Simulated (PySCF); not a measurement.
Molecule: SMILES ClCCl, CH2Cl2.

Mapped SMILES: `[Cl:1][CH2:2][Cl:3]`. Hydrogens are named by the atom that carries them.

Spin–spin couplings on one PBE0-D3(BJ)/def2-SVP geometry, PySCF 2.14, gas phase, non-relativistic, equivalent pairs averaged; isotopes $^{1}$H; basis pcJ-1.

Reference values (Hz): $^{2}J$(H(C2),H(C2)) = -7.5 (measured; UCL NMR lecture notes, Spin-Spin Coupling (L3_3_97)).

**Question.** How do the couplings (Hz) change with the functional? Times are CPU seconds on shared hosts with different chips, so compare them loosely.

**Answer.** 
| functional | functions | $^{2}J$(H(C2),H(C2)) | abs. error | core-s |
| --- | --- | --- | --- | --- |
| HF | 109 | -22.7 | 15.2 | 2.3 |
| LDA | 109 | -4.3 | 3.2 | 3.1 |
| PBE | 109 | -6.3 | 1.2 | 4.6 |
| KT2 | 109 | -8.9 | 1.4 | 4.9 |
| B3LYP | 109 | -8.2 | 0.7 | 3.5 |
| PBE0 | 109 | -8.7 | 1.2 | 4.4 |
| B97-2 | 109 | -7.2 | 0.3 | 4.3 |
| BHandHLYP | 109 | -11.4 | 3.9 | 4.8 |
| CAM-B3LYP | 109 | -9.1 | 1.6 | 5.4 |

Errors compare magnitudes, without vibrational corrections. Closest: B97-2; furthest: HF.

Hardware for the timed runs behind this: one thread of Arm Neoverse V1 or Arm Neoverse V2. The machines were shared with other jobs.
